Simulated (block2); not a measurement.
# DMRG/STO-6G run of O2 (oxygen), part 2 of 2

block2 0.5.4.

## 3. The singlet: the energy at DMRG/STO-6G

File prepare.py:

```python
from pyscf import ao2mo, cc, dft, gto, mcscf, mp, scf
from pyscf.tools import fcidump

mol = gto.M(atom="""
O      0.96290995    -0.31152135     0.49595862
O     -0.96290995     0.31152135    -0.49595862
""", basis="sto-6g", unit="bohr", charge=0, spin=0, verbose=4)
print("nao = %d" % (mol.nao))
mf = scf.RHF(mol)
mf.conv_tol = 1e-10
mf.max_cycle = 200
mf.kernel()
if not mf.converged:
    mf = mf.newton().run(mf.mo_coeff, mf.mo_occ)
print(f"E(HF) = {mf.e_tot:.10f}")
ref = mf
pt = mp.MP2(ref, frozen=2).run()
mycc = cc.CCSD(ref, frozen=2)
mycc.max_cycle = 150
mycc.kernel()
print(f"MP2 total energy = {pt.e_tot:.10f}")
if mycc.converged:
    print("E(CCSD) = %.10f" % (mycc.e_tot))
    print("CCSD(T) total energy = %.10f" % (mycc.e_tot + mycc.ccsd_t()))
    print("T1 = %.4f" % (mycc.get_t1_diagnostic()))
ks = dft.RKS(mol, xc="pbe0").set(conv_tol=1e-9, verbose=3).run()
if ks.converged:
    print("E(PBE0) = %.8f" % (ks.e_tot))
ks = dft.RKS(mol, xc="revpbe").set(conv_tol=1e-9, verbose=3).run()
if ks.converged:
    print(f"E(revPBE) = {ks.e_tot:.8f}")
ks = dft.RKS(mol, xc="camb3lyp").set(conv_tol=1e-9, verbose=3).run()
if ks.converged:
    print("E(CAM-B3LYP) = %.8f" % (ks.e_tot))
occ_no, mo = mcscf.addons.make_natural_orbitals(mp.MP2(mf, frozen=2).run())
mf.mo_coeff = mo
cas = mcscf.CASCI(mf, 8, 12)
h1, ecore = cas.get_h1eff()
fcidump.from_integrals("FCIDUMP", h1, cas.get_h2eff(), 8, 12, nuc=ecore, ms=0)
ci = mcscf.CASCI(mf, 8, (6, 6))
ci.fix_spin_(ss=0)
ci.fcisolver.conv_tol = 1e-10
ci.fcisolver.max_cycle = 200
ci.kernel()
print(f"E(FCI) = {ci.e_tot:.10f}")
```

File dmrg.conf:

```
sym c1
orbitals FCIDUMP
nelec 12
spin 0
irrep 1
occ 2 2 2 2 2 2 0 0
cbias 0.2
schedule
0 50 1E-08 1E-04
4 75 1E-08 1E-04
7 100 1E-08 1E-05
10 100 1E-09 0.0
end
maxiter 16
sweep_tol 1E-06
fiedler
mem 1g
num_thrds 1
prefix ./tmp
outputlevel 1
onepdm
```

Run with:

```sh
$ python prepare.py && block2main dmrg.conf
```

Output:

```text
$ python prepare.py

[INPUT] verbose = 4
[INPUT] num. atoms = 2
[INPUT] num. electrons = 16
[INPUT] charge = 0
[INPUT] spin (= nelec alpha-beta = 2S) = 0
[INPUT] symmetry False subgroup None
[INPUT] Mole.unit = bohr
[INPUT] Symbol           X                Y                Z      unit          X                Y                Z       unit  Magmom
[INPUT]  1 O      0.509550001708  -0.164849999135   0.262449999263 AA    0.962909950000  -0.311521350000   0.495958620000 Bohr   0.0
[INPUT]  2 O     -0.509550001708   0.164849999135  -0.262449999263 AA   -0.962909950000   0.311521350000  -0.495958620000 Bohr   0.0

nuclear repulsion = 28.3929930314974
number of shells = 6
number of NR pGTOs = 60
number of NR cGTOs = 10
basis = sto-6g
ecp = {}
CPU time:         0.48
nao = 10

******** <class 'pyscf.scf.hf.RHF'> ********
method = RHF
initial guess = minao
damping factor = 0
level_shift factor = 0
DIIS = <class 'pyscf.scf.diis.CDIIS'>
diis_start_cycle = 1
diis_space = 8
diis_damp = 0
SCF conv_tol = 1e-10
SCF conv_tol_grad = None
SCF max_cycles = 200
direct_scf = True
direct_scf_tol = 1e-13
chkfile to save SCF result = tmpnb6wh05h
max_memory 1800 MB (current use 107 MB)
Set gradient conv threshold to 1e-05
Initial guess from minao.
init E= -149.102830830618

WARN: HOMO -0.130163745686767 == LUMO -0.130163745686762

cycle= 1 E= -148.964175354887  delta_E= 0.139  |g|= 0.111  |ddm|= 2.38
  HOMO = -0.340446371590867  LUMO = 0.1804667234442  gap/eV = 14.17477
cycle= 2 E= -148.967230290901  delta_E= -0.00305  |g|= 0.0213  |ddm|= 0.143
  HOMO = -0.337606320999836  LUMO = 0.183306774035226  gap/eV = 14.17477
cycle= 3 E= -148.96739885494  delta_E= -0.000169  |g|= 0.00264  |ddm|= 0.0392
  HOMO = -0.33717258163976  LUMO = 0.183740513395305  gap/eV = 14.17477
cycle= 4 E= -148.967401196408  delta_E= -2.34e-06  |g|= 8.84e-07  |ddm|= 0.00519
  HOMO = -0.337173208017175  LUMO = 0.18373988701789  gap/eV = 14.17477
cycle= 5 E= -148.967401196408  delta_E= -8.53e-14  |g|= 1.13e-09  |ddm|= 1.79e-06
  HOMO = -0.337173207162271  LUMO = 0.183739887872795  gap/eV = 14.17477
Extra cycle  E= -148.967401196408  delta_E= -5.68e-14  |g|= 2.57e-10  |ddm|= 1.74e-09
converged SCF energy = -148.967401196408
E(HF) = -148.9674011964

******** <class 'pyscf.mp.mp2.RMP2'> ********
nocc = 6, nmo = 8
frozen orbitals 2
max_memory 1800 MB (current use 122 MB)
E(RMP2) = -149.089269939927  E_corr = -0.1218687435187
E(SCS-RMP2) = -149.092668067856  E_corr = -0.125266871448206
E_corr(same-spin) = -0.024202639354886
E_corr(oppo-spin) = -0.0976661041638142

******** <class 'pyscf.cc.ccsd.CCSD'> ********
CC2 = 0
CCSD nocc = 6, nmo = 8
frozen orbitals 2
max_cycle = 150
direct = 0
conv_tol = 1e-07
conv_tol_normt = 1e-05
diis_space = 6
diis_start_cycle = 0
diis_start_energy_diff = 1e+09
max_memory 1800 MB (current use 122 MB)
Init t2, MP2 energy = -149.089269939924  E_corr(MP2) -0.121868743516114
Init E_corr(CCSD) = -0.121868743516114
cycle = 1  E_corr(CCSD) = -0.132563849043841  dE = -0.0106951055  norm(t1,t2) = 0.0466039
cycle = 2  E_corr(CCSD) = -0.135859622118379  dE = -0.00329577307  norm(t1,t2) = 0.0231208
cycle = 3  E_corr(CCSD) = -0.13945090190109  dE = -0.00359127978  norm(t1,t2) = 0.014313
cycle = 4  E_corr(CCSD) = -0.139735454859654  dE = -0.000284552959  norm(t1,t2) = 0.00753031
cycle = 5  E_corr(CCSD) = -0.140483841073673  dE = -0.000748386214  norm(t1,t2) = 0.00702962
cycle = 6  E_corr(CCSD) = -0.141562668224245  dE = -0.00107882715  norm(t1,t2) = 0.00416966
cycle = 7  E_corr(CCSD) = -0.141489805728339  dE = 7.28624959e-05  norm(t1,t2) = 0.000787699
cycle = 8  E_corr(CCSD) = -0.141567023744673  dE = -7.72180163e-05  norm(t1,t2) = 0.000280605
cycle = 9  E_corr(CCSD) = -0.141549314922573  dE = 1.77088221e-05  norm(t1,t2) = 8.28341e-05
cycle = 10  E_corr(CCSD) = -0.141550420189698  dE = -1.10526713e-06  norm(t1,t2) = 1.94353e-05
cycle = 11  E_corr(CCSD) = -0.141550544898163  dE = -1.24708464e-07  norm(t1,t2) = 3.62366e-06
cycle = 12  E_corr(CCSD) = -0.141550489103191  dE = 5.57949718e-08  norm(t1,t2) = 7.78841e-07
CCSD converged
E(CCSD) = -149.1089516855113  E_corr = -0.1415504891031908
MP2 total energy = -149.0892699399
E(CCSD) = -149.1089516855
CCSD(T) correction = -0.00311055989716236
CCSD(T) total energy = -149.1120622454
T1 = 0.0039
radial grids:
    Treutler-Ahlrichs [JCP 102, 346 (1995); DOI:10.1063/1.469408] (M4) radial grids

becke partition: Becke, JCP 88, 2547 (1988); DOI:10.1063/1.454033
pruning grids: <function nwchem_prune at 0x7baa169cd8a0>
grids dens level: 3
symmetrized grids: False
atomic radii adjust function: <function treutler_atomic_radii_adjust at 0x7baa169cdda0>
tot grids = 28168
converged SCF energy = -149.502569464102
E(PBE0) = -149.50256946
radial grids:
    Treutler-Ahlrichs [JCP 102, 346 (1995); DOI:10.1063/1.469408] (M4) radial grids

becke partition: Becke, JCP 88, 2547 (1988); DOI:10.1063/1.454033
pruning grids: <function nwchem_prune at 0x7baa169cd8a0>
grids dens level: 3
symmetrized grids: False
atomic radii adjust function: <function treutler_atomic_radii_adjust at 0x7baa169cdda0>
tot grids = 28168
converged SCF energy = -149.615033051243
E(revPBE) = -149.61503305
radial grids:
    Treutler-Ahlrichs [JCP 102, 346 (1995); DOI:10.1063/1.469408] (M4) radial grids

becke partition: Becke, JCP 88, 2547 (1988); DOI:10.1063/1.454033
pruning grids: <function nwchem_prune at 0x7baa169cd8a0>
grids dens level: 3
symmetrized grids: False
atomic radii adjust function: <function treutler_atomic_radii_adjust at 0x7baa169cdda0>
tot grids = 28168
converged SCF energy = -149.575740516314
E(CAM-B3LYP) = -149.57574052

******** <class 'pyscf.mp.mp2.RMP2'> ********
nocc = 6, nmo = 8
frozen orbitals 2
max_memory 1800 MB (current use 128 MB)
E(RMP2) = -149.089269939927  E_corr = -0.1218687435187
E(SCS-RMP2) = -149.092668067856  E_corr = -0.125266871448206
E_corr(same-spin) = -0.024202639354886
E_corr(oppo-spin) = -0.0976661041638142

******** <class 'pyscf.mcscf.casci.CASCI'> ********
CAS (6e+6e, 8o), ncore = 2, nvir = 0
natorb = False
canonicalization = True
sorting_mo_energy = False
max_memory 1800 MB (current use 128 MB)
******** <class 'pyscf.fci.addons.SpinPenaltyFCISolver'> ********
max. cycles = 200
conv_tol = 1e-10
davidson only = True
linear dependence = 1e-12
level shift = 0.001
max iter space = 12
max_memory 1800 MB
nroots = 1
pspace_size = 400
spin = None
Density matrix diagonal elements [1.93430083 1.06510831 1.99874348 1.99842939 1.9650052  1.93430083
 1.06510831 0.03900366]
CASCI converged
CASCI E = -149.119320214784  E(CI) = -46.9418637768051  S^2 = 0.0000000
E(FCI) = -149.1193202148

$ block2main dmrg.conf

********************************** INPUT START **********************************
sym                                                             c1
orbitals                                                   FCIDUMP
nelec                                                           12
spin                                                             0
irrep                                                            1
occ                                                2 2 2 2 2 2 0 0
cbias                                                          0.2
maxiter                                                         16
sweep_tol                                                    1E-06
fiedler
mem                                                             1g
num_thrds                                                        1
prefix                                                       ./tmp
outputlevel                                                      1
onepdm
schedule                  Sweep   0-   3 : Mmps =    50 Noise =    0.0001 DavTol =     1e-08
                          Sweep   4-   6 : Mmps =    75 Noise =    0.0001 DavTol =     1e-08
                          Sweep   7-   9 : Mmps =   100 Noise =     1e-05 DavTol =     1e-08
                          Sweep  10-  15 : Mmps =   100 Noise =         0 DavTol =     1e-09
********************************** INPUT END   **********************************

SPIN ADAPTED - REAL DOMAIN - DOUBLE PREC
qc mpo type =  QCTypes.Conventional
 UseMainStack = 0 MinDiskUsage = 1 MinMemUsage = 0 IBuf = 0 OBuf = 0
 FPCompression: prec = 1.00e-16 chunk = 1024
 IMain = 0 B / 66.8 MB DMain = 0 B / 343 MB ISeco = 0 B / 28.6 MB DSeco = 0 B / 515 MB
 OpenMP = 1 TBB = 0 BLIS = 0 MKL = GNU 2024.0.2 SeqType = Tasked AlignType = None MKLIntLen = 4
 THREADING = 2 layers : Global | Operator BatchedGEMM
 NUMBER : Global = 1 Operator = 1 Quanta = 0 MKL = 1
 COMPLEX = 1 SINGLE-PREC = 1 KSYMM = 0
using fiedler reorder =  [5 6 7 4 2 3 1 0]
read integral finished 0.004298503044992685
integral sym error =            0
MinMPOMemUsage =  False
MPS =  CCRRRRRR 0 2 < N=12 S=0 PG=0 >
GS INIT MPS BOND DIMS =       1     3    10    19    26    19    10     3     1
pre-mpo memory usage =  168 MB
build mpo start ...
build mpo finished ... Tread = 0.000 Twrite = 0.000 T = 0.002
simpl mpo start ...
simpl mpo finished ... Tread = 0.000 Twrite = 0.000 T = 0.004
GS MPO BOND DIMS =      12    20    31    46    31    20    12     1
build 1pdm mpo 0.029710761969909072
build identity mpo 0.03021968505345285
memory usage =  172 MB
para mpo finished 0.030568636022508144
env init finished 0.03522091009654105

Sweep =    0 | Direction =  forward | Bond dimension =   50 | Noise =  1.00e-04 | Dav threshold =  1.00e-08
Time elapsed =      0.032 | E =    -149.1193196245 | DW = 5.77676e-14

Sweep =    1 | Direction = backward | Bond dimension =   50 | Noise =  1.00e-04 | Dav threshold =  1.00e-08
Time elapsed =      0.056 | E =    -149.1193202087 | DE = -5.84e-07 | DW = 1.47412e-14

Sweep =    2 | Direction =  forward | Bond dimension =   50 | Noise =  1.00e-04 | Dav threshold =  1.00e-08
Time elapsed =      0.079 | E =    -149.1193202087 | DE = 7.11e-15 | DW = 2.03584e-14

Sweep =    3 | Direction = backward | Bond dimension =   50 | Noise =  1.00e-04 | Dav threshold =  1.00e-08
Time elapsed =      0.102 | E =    -149.1193202087 | DE = -7.11e-15 | DW = 1.47039e-14

Sweep =    4 | Direction =  forward | Bond dimension =   75 | Noise =  1.00e-04 | Dav threshold =  1.00e-08
Time elapsed =      0.125 | E =    -149.1193202087 | DE = -1.42e-14 | DW = 2.04887e-14

Sweep =    5 | Direction = backward | Bond dimension =   75 | Noise =  1.00e-04 | Dav threshold =  1.00e-08
Time elapsed =      0.148 | E =    -149.1193202087 | DE = 7.11e-15 | DW = 1.46758e-14

Sweep =    6 | Direction =  forward | Bond dimension =   75 | Noise =  1.00e-04 | Dav threshold =  1.00e-08
Time elapsed =      0.170 | E =    -149.1193202087 | DE = 2.84e-14 | DW = 2.03144e-14

Sweep =    7 | Direction = backward | Bond dimension =  100 | Noise =  1.00e-05 | Dav threshold =  1.00e-08
Time elapsed =      0.192 | E =    -149.1193202087 | DE = 2.13e-14 | DW = 1.81174e-14

Sweep =    8 | Direction =  forward | Bond dimension =  100 | Noise =  1.00e-05 | Dav threshold =  1.00e-08
Time elapsed =      0.214 | E =    -149.1193202087 | DE = -1.42e-14 | DW = 1.22792e-14

Sweep =    9 | Direction = backward | Bond dimension =  100 | Noise =  1.00e-05 | Dav threshold =  1.00e-08
Time elapsed =      0.235 | E =    -149.1193202087 | DE = 1.42e-14 | DW = 1.81147e-14

Sweep =   10 | Direction =  forward | Bond dimension =  100 | Noise =  0.00e+00 | Dav threshold =  1.00e-09
Time elapsed =      0.254 | E =    -149.1193202132 | DE = -4.50e-09 | DW = 3.65743e-15

Final canonical form =  LLLLLLLC 6
DMRG Energy = -149.119320213189923
npdm string = ['(C+D)0']

Build NPDM MPO | Nsites =     8 | Nmaxops =  2 | SymbolFree = T | Cutoff = 0.00e+00
 Site =     0 /     8 .. L =        4 R =        1 M =            0 Tmid = 0.000 T = 0.000
 Site =     1 /     8 .. L =        4 R =       15 M =           15 Tmid = 0.000 T = 0.000
 Site =     2 /     8 .. L =        4 R =       13 M =           13 Tmid = 0.000 T = 0.000
 Site =     3 /     8 .. L =        4 R =       11 M =           11 Tmid = 0.000 T = 0.000
 Site =     4 /     8 .. L =        4 R =        9 M =            9 Tmid = 0.000 T = 0.000
 Site =     5 /     8 .. L =        4 R =        7 M =            7 Tmid = 0.000 T = 0.000
 Site =     6 /     8 .. L =        4 R =        5 M =            5 Tmid = 0.000 T = 0.000
 Site =     7 /     8 .. L =        1 R =        4 M =            4 Tmid = 0.000 T = 0.000
Ttotal =      0.000

Expectation | Direction = backward | BRA bond dimension =   50 | KET bond dimension =   50
Time elapsed =      0.012
NPDM Sorting | Nsites =     8 | Nmaxops =  2 | DotSite = 2 | SymbolFree = T | Compressed = T | LowMem = F | Mem = 512 B
Ttotal =      0.000

DMRG OCC =   1.934 1.066 1.999 1.998 1.965 1.934 1.065 0.039
```

Run time: 2.9 s. Hardware: 1 thread of Intel Xeon Platinum 8488C (Sapphire Rapids), shared host; peak memory 0.18 GiB.

## 4. Outcome

What follows sums up all 2 parts.

Level: DMRG/STO-6G, 2 core orbitals frozen.

```
                                        quantity          value
                run 1, DMRG/STO-6G: total energy  -149.15841 Eh
                           singlet: total energy  -149.11932 Eh
         singlet: T1 diagnostic of the CCSD step          0.004
vertical energy of the singlet above the triplet       1.064 eV
```

At this shape the singlet lies 1.06 eV (25 kcal/mol) above the triplet. In a minimal basis such a difference can be off by several eV, whatever the method.
